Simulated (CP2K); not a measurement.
# PM3 run of C3HN (cyanoacetylene), part 2 of 2

CP2K 2026.2. Earlier steps stand in the parts before.

### Step 3. The triplet at the same level

molecule.pdb

```
HETATM    1 C    MOL A   1      -0.138   1.253   0.149  1.00  0.00           C
HETATM    2 C    MOL A   1       0.000   0.069   0.002  1.00  0.00           C
HETATM    3 C    MOL A   1       0.158  -1.281  -0.165  1.00  0.00           C
HETATM    4 N    MOL A   1       0.291  -2.418  -0.306  1.00  0.00           N
HETATM    5 H    MOL A   1      -0.261   2.304   0.278  1.00  0.00           H
END
```

molecule.inp

```
&GLOBAL
    PROJECT molecule
    RUN_TYPE ENERGY
    PRINT_LEVEL MEDIUM
&END

&FORCE_EVAL
    METHOD Quickstep
    &DFT
        MULTIPLICITY 3
        UKS T
        &QS
            METHOD PM3
            EPS_DEFAULT 1.0E-10
            &SE
                &COULOMB
                    CUTOFF [angstrom] 50
                    RC_RANGE [angstrom] 0
                &END
                &EXCHANGE
                    CUTOFF [angstrom] 50
                    RC_RANGE [angstrom] 0
                &END
            &END
        &END
        &POISSON
            PERIODIC NONE
            POISSON_SOLVER ANALYTIC
        &END
        &SCF
            SCF_GUESS ATOMIC
            EPS_SCF 1.0E-07
            MAX_SCF 50
            &OT
                MINIMIZER DIIS
                PRECONDITIONER FULL_ALL
            &END
            &OUTER_SCF
                EPS_SCF 1.0E-07
                MAX_SCF 10
            &END
        &END
        &PRINT
            &MOMENTS
                PERIODIC F
                REFERENCE COM
                MAX_MOMENT 1
            &END
            &MO_CUBES
                NLUMO 5
                NHOMO -1
                WRITE_CUBE F
            &END
            &HIRSHFELD OFF
            &END
        &END
    &END
    &SUBSYS
        &CELL
            ABC 10.6 14.7 10.6
            PERIODIC NONE
        &END
        &TOPOLOGY
            COORD_FILE_NAME molecule.pdb
            COORD_FILE_FORMAT PDB
            CONN_FILE_FORMAT OFF
            &CENTER_COORDINATES
            &END
        &END
    &END
&END
```

Command:

```bash
OMP_NUM_THREADS=1 cp2k.psmp molecule.inp > molecule.out
```

What it wrote:

```text
CP2K| version string:                                       CP2K version 2026.2
 CP2K| Input file name                                              molecule.inp

 GLOBAL| Basis set file name                                           BASIS_SET
 GLOBAL| Potential file name                                           POTENTIAL
 GLOBAL| Coordinate file name                                       molecule.pdb
 GLOBAL| Method name                                                        CP2K
 GLOBAL| Project name                                                   molecule
 GLOBAL| Run type                                                         ENERGY
 GLOBAL| FFT library                                                       FFTW3
 GLOBAL| Diagonalization library                                       ScaLAPACK
 GLOBAL| Global print level                                               MEDIUM
 GLOBAL| Total number of message passing processes                             1
 GLOBAL| Number of threads for this process                                    1
 GLOBAL| CPU model name                                                  UNKNOWN

 CELL| Volume [angstrom^3]:                                          1651.692000
 CELL| Vector a [angstrom]:      10.600     0.000     0.000   |a| =    10.600000
 CELL| Vector b [angstrom]:       0.000    14.700     0.000   |b| =    14.700000
 CELL| Vector c [angstrom]:       0.000     0.000    10.600   |c| =    10.600000
 CELL| Angle (b,c), alpha [degree]:                                    90.000000
 CELL| Angle (a,c), beta  [degree]:                                    90.000000
 CELL| Angle (a,b), gamma [degree]:                                    90.000000
 CELL| Numerically orthorhombic:                                             YES
 CELL| Periodicity                                                          NONE

                                   2008 - 2015

 SEMIEMPIRICAL|                             Coulomb Integral cutoff/taper values
 SEMIEMPIRICAL| Cutoff [a.u.]                                             94.486
 SEMIEMPIRICAL| Taper  [a.u.]                                             94.486
 SEMIEMPIRICAL| Range  [a.u.]                                              0.000

 SEMIEMPIRICAL|                            Exchange Integral cutoff/taper values
 SEMIEMPIRICAL| Cutoff [a.u.]                                             94.486
 SEMIEMPIRICAL| Taper  [a.u.]                                             94.486
 SEMIEMPIRICAL| Range  [a.u.]                                              0.000

 ATOMIC KIND INFORMATION

  1. Atomic kind: C                                     Number of atoms:       3

     Orbital Basis Set                                             Carbon_STO-6G

       Number of orbital shell sets:                                           2
       Number of orbital shells:                                               2
       Number of primitive Cartesian functions:                               12
       Number of Cartesian basis functions:                                    4
       Number of spherical basis functions:                                    4
       Norm type:                                                              2

     AE Potential information for                                         Carbon
       Gaussian exponent of the core charge distribution:               3.373250
       Electronic configuration (s p d ...):                       2   2   0   0

  2. Atomic kind: N                                     Number of atoms:       1

     Orbital Basis Set                                           Nitrogen_STO-6G

       Number of orbital shell sets:                                           2
       Number of orbital shells:                                               2
       Number of primitive Cartesian functions:                               12
       Number of Cartesian basis functions:                                    4
       Number of spherical basis functions:                                    4
       Norm type:                                                              2

     AE Potential information for                                       Nitrogen
       Gaussian exponent of the core charge distribution:               3.555556
       Electronic configuration (s p d ...):                       2   3   0   0

  3. Atomic kind: H                                     Number of atoms:       1

     Orbital Basis Set                                           Hydrogen_STO-6G

       Number of orbital shell sets:                                           1
       Number of orbital shells:                                               1
       Number of primitive Cartesian functions:                                6
       Number of Cartesian basis functions:                                    1
       Number of spherical basis functions:                                    1
       Norm type:                                                              2

     AE Potential information for                                       Hydrogen
       Gaussian exponent of the core charge distribution:              12.500000
       Electronic configuration (s p d ...):                       1   0   0   0

 MOLECULE KIND INFORMATION

 All atoms are their own molecule, skipping detailed information

 TOTAL NUMBERS AND MAXIMUM NUMBERS

  Total number of            - Atomic kinds:                                   3
                             - Atoms:                                          5
                             - Shell sets:                                     9
                             - Shells:                                         9
                             - Primitive Cartesian functions:                 54
                             - Cartesian basis functions:                     17
                             - Spherical basis functions:                     17

  Maximum angular momentum of the orbital basis functions:                     1

 MODULE QUICKSTEP: ATOMIC COORDINATES IN ANGSTROM

   Atom Kind Element         X             Y             Z       Z(eff)     Mass
      1    1 C     6      5.147000      8.660000      5.463000   4.0000  12.0107
      2    1 C     6      5.285000      7.476000      5.316000   4.0000  12.0107
      3    1 C     6      5.443000      6.126000      5.149000   4.0000  12.0107
      4    2 N     7      5.576000      4.989000      5.008000   5.0000  14.0067
      5    3 H     1      5.024000      9.711000      5.592000   1.0000   1.0079

 SCF PARAMETERS         Density guess:                                    ATOMIC
                        --------------------------------------------------------
                        max_scf:                                              50
                        max_scf_history:                                       0
                        max_diis:                                              4
                        --------------------------------------------------------
                        eps_scf:                                        1.00E-07
                        eps_scf_history:                                0.00E+00
                        eps_diis:                                       0.00E+00
                        eps_eigval:                                     1.00E-05
                        --------------------------------------------------------
                        level_shift [a.u.]:                             0.000000
                        --------------------------------------------------------
                        Outer loop SCF in use
                        No variables optimised in outer loop
                        eps_scf                                         1.00E-07
                        max_scf                                               10
                        No outer loop optimization
                        step_size                                       5.00E-01

 PW_GRID| Information for grid number                                          1
 PW_GRID| Cutoff [a.u.]                                                      1.0
 PW_GRID| spherical cutoff:                                                   NO
 PW_GRID|   Bounds   1             -4       4                Points:           9
 PW_GRID|   Bounds   2             -7       7                Points:          15
 PW_GRID|   Bounds   3             -4       4                Points:           9
 PW_GRID| Volume element (a.u.^3)   9.174         Volume (a.u.^3)     11146.1702
 PW_GRID| Grid span                                                    FULLSPACE

 POISSON| Solver                                                        ANALYTIC
 POISSON| Periodicity                                                       NONE

 Extrapolation method: initial_guess

 Spin 1

 Number of electrons:                                                         10
 Number of occupied orbitals:                                                 10
 Number of molecular orbitals:                                                10

 Spin 2

 Number of electrons:                                                          8
 Number of occupied orbitals:                                                  8
 Number of molecular orbitals:                                                 8

 Number of orbital functions:                                                 17
 Number of independent orbital functions:                                     17

 SCF WAVEFUNCTION OPTIMIZATION

  ----------------------------------- OT ---------------------------------------
  Minimizer      : DIIS                : direct inversion
                                         in the iterative subspace
                                         using   7 DIIS vectors
                                         safer DIIS on
  Preconditioner : FULL_ALL            : diagonalization, state selective
  Precond_solver : DEFAULT
  stepsize       :    0.15000000                  energy_gap     :    0.08000000
  eps_taylor     :   0.10000E-15                  max_taylor     :             4
  ----------------------------------- OT ---------------------------------------

  Step     Update method      Time    Convergence         Total energy    Change
  ------------------------------------------------------------------------------
     1 OT DIIS     0.15E+00    0.0     0.23771682       -15.7572145693 -1.58E+01
     2 OT DIIS     0.15E+00    0.0     0.18371591       -17.6552810585 -1.90E+00
     3 OT DIIS     0.15E+00    0.0     0.11110989       -18.3238072645 -6.69E-01
     4 OT DIIS     0.15E+00    0.0     0.09019716       -18.7128731542 -3.89E-01
     5 OT DIIS     0.15E+00    0.0     0.08932865       -18.8216025740 -1.09E-01
     6 OT DIIS     0.15E+00    0.0     0.07084762       -18.9519539718 -1.30E-01
     7 OT DIIS     0.15E+00    0.0     0.08614159       -19.0583895976 -1.06E-01
     8 OT DIIS     0.15E+00    0.0     0.05109542       -19.1823151538 -1.24E-01
     9 OT DIIS     0.15E+00    0.0     0.02916488       -19.2354929863 -5.32E-02
    10 OT DIIS     0.15E+00    0.0     0.02755686       -19.2625393847 -2.70E-02
[... 36 lines of this table left out ...]
    47 OT DIIS     0.15E+00    0.0     0.00009132       -19.3336139583 -1.59E-06
    48 OT DIIS     0.15E+00    0.0     0.00008114       -19.3336151209 -1.16E-06
    49 OT DIIS     0.15E+00    0.0     0.00007243       -19.3336157925 -6.72E-07
    50 OT DIIS     0.15E+00    0.0     0.00006605       -19.3336163130 -5.21E-07

  Leaving inner SCF loop after reaching    50 steps.

  Core-core repulsion energy [eV]:                            806.16577103568102
  Core Hamiltonian energy [eV]:                              -816.73355994868587
  Two-electron integral energy [eV]:                        -1031.05333183048560
  Electronic energy [eV]:                                   -1332.26022586392878

  Total energy [eV]:                                         -526.09445482824776

  Atomic reference energy [eV]:                               533.76782082990110
  Heat of formation [kcal/mol]:                               176.95203773267170

  outer SCF iter =    1 RMS gradient =   0.66E-04 energy =        -19.3336163130

  ----------------------------------- OT ---------------------------------------
  Minimizer      : DIIS                : direct inversion
                                         in the iterative subspace
                                         using   7 DIIS vectors
                                         safer DIIS on
  Preconditioner : FULL_ALL            : diagonalization, state selective
  Precond_solver : DEFAULT
  stepsize       :    0.15000000                  energy_gap     :    0.08000000
  eps_taylor     :   0.10000E-15                  max_taylor     :             4
  ----------------------------------- OT ---------------------------------------

  Step     Update method      Time    Convergence         Total energy    Change
  ------------------------------------------------------------------------------
     1 OT DIIS     0.15E+00    0.0     0.00012173       -19.3336166550 -3.42E-07
     2 OT DIIS     0.15E+00    0.0     0.00010211       -19.3336172793 -6.24E-07
     3 OT DIIS     0.15E+00    0.0     0.00004432       -19.3336187764 -1.50E-06
     4 OT DIIS     0.15E+00    0.0     0.00002642       -19.3336192725 -4.96E-07
     5 OT DIIS     0.15E+00    0.0     0.00001615       -19.3336194892 -2.17E-07
     6 OT DIIS     0.15E+00    0.0     0.00000899       -19.3336195774 -8.81E-08
     7 OT DIIS     0.15E+00    0.0     0.00000703       -19.3336195913 -1.39E-08
     8 OT DIIS     0.15E+00    0.0     0.00000363       -19.3336196068 -1.56E-08
     9 OT DIIS     0.15E+00    0.0     0.00000148       -19.3336196111 -4.24E-09
    10 OT DIIS     0.15E+00    0.0     0.00000132       -19.3336196113 -1.60E-10
    11 OT DIIS     0.15E+00    0.0     0.00000063       -19.3336196117 -4.70E-10
    12 OT DIIS     0.15E+00    0.0     0.00000034       -19.3336196118 -1.02E-10
    13 OT DIIS     0.15E+00    0.0     0.00000030       -19.3336196118 -9.62E-12
    14 OT DIIS     0.15E+00    0.0     0.00000011       -19.3336196119 -2.76E-11
    15 OT DIIS     0.15E+00    0.0     0.00000007       -19.3336196119 -1.65E-12

  *** SCF run converged in    15 steps ***

  Core-core repulsion energy [eV]:                            806.16577103568102
  Core Hamiltonian energy [eV]:                              -816.72292143599032
  Two-electron integral energy [eV]:                        -1031.07478838941893
  Electronic energy [eV]:                                   -1332.26031563069978

  Total energy [eV]:                                         -526.09454459501876

  Atomic reference energy [eV]:                               533.76782082990110
  Heat of formation [kcal/mol]:                               176.94996766159059

  outer SCF iter =    2 RMS gradient =   0.75E-07 energy =        -19.3336196119
  outer SCF loop converged in   2 iterations or   65 steps

 POPULATION ANALYSIS

 # Atom  Element  Kind  Atomic population (alpha,beta)   Net charge  Spin moment
      1     C        1           2.606519     1.501885    -0.108404     1.104634
      2     C        1           2.424142     1.627321    -0.051464     0.796821
      3     C        1           1.880759     2.132360    -0.013119    -0.251601
      4     N        2           2.731292     2.299683    -0.030975     0.431609
      5     H        3           0.357288     0.438751     0.203961    -0.081463
 # Total charge and spin        10.000000     8.000000    -0.000000

 SE_DIPOLE| Dipole type                                             non-periodic
 SE_DIPOLE| Moment [a.u.]           0.14136642      -1.20808754      -0.14867203
 SE_DIPOLE| Moment [Debye]          0.35931756      -3.07065194      -0.37788658
 SE_DIPOLE| Derivative [a.u.]       0.00000000       0.00000000       0.00000000

 *** WARNING in qs_scf_post_se.F:140 :: Printing of MO cube files not ***
 *** implemented for Semi-Empirical method.                           ***

 ENERGY| Total FORCE_EVAL ( QS ) energy [hartree]            -19.333619611861888

 MEMORY| Estimated peak process memory [MiB]                                 139

 -------------------------------------------------------------------------------
 ----                             MULTIGRID INFO                            ----
 -------------------------------------------------------------------------------
 total grid count     :           930              cutoff [a.u.]            1.00

 -------------------------------------------------------------------------------
 -                                                                             -
 -                                T I M I N G                                  -
 -                                                                             -
 -------------------------------------------------------------------------------
 SUBROUTINE                       CALLS  ASD         SELF TIME        TOTAL TIME
                                MAXIMUM       AVERAGE  MAXIMUM  AVERAGE  MAXIMUM
 CP2K                                 1  1.0    0.003    0.003    0.975    0.975
 qs_energies                          1  2.0    0.000    0.000    0.968    0.968
 scf_env_do_scf                       1  3.0    0.000    0.000    0.964    0.964
 scf_env_do_scf_inner_loop           65  4.0    0.004    0.004    0.947    0.947
 qs_scf_new_mos                      65  5.0    0.000    0.000    0.876    0.876
 qs_scf_loop_do_ot                   65  6.0    0.000    0.000    0.876    0.876
 ot_scf_mini                         65  7.0    0.001    0.001    0.837    0.837
 dbcsr_multiply_generic            2784 10.3    0.047    0.047    0.756    0.756
 ot_mini                             65  8.0    0.000    0.000    0.586    0.586
 qs_ot_get_derivative               130  9.0    0.001    0.001    0.456    0.456
 make_m2s                          5568 11.3    0.022    0.022    0.309    0.309
 qs_ot_get_derivative_diag           98 10.0    0.001    0.001    0.278    0.278
 multiply_cannon                   2784 11.3    0.133    0.133    0.214    0.214
 qs_ot_get_p                        134  7.9    0.000    0.000    0.178    0.178
 make_images                       5568 12.3    0.060    0.060    0.165    0.165
 -------------------------------------------------------------------------------

 -------------------------------------------------------------------------------
```

It took 1.2 s on 1 thread of Arm Neoverse V1, shared host.

### Step 4. What came out

This closing draws on all 2 parts.

Level: PM3.

```
                                        quantity           value
                           singlet: total energy    -19.47459 Eh
                          singlet: dipole moment          3.34 D
                      singlet: heat of formation   88.5 kcal/mol
                           triplet: total energy    -19.33362 Eh
                          triplet: dipole moment          3.11 D
                      triplet: heat of formation  176.9 kcal/mol
vertical energy of the triplet above the singlet        3.836 eV
```

At this shape the triplet lies 3.84 eV (88 kcal/mol) above the singlet. The measured dipole moment is 3.72 D (NIST CCCBDB); the computed value is 0.38 D (10 %) too low.
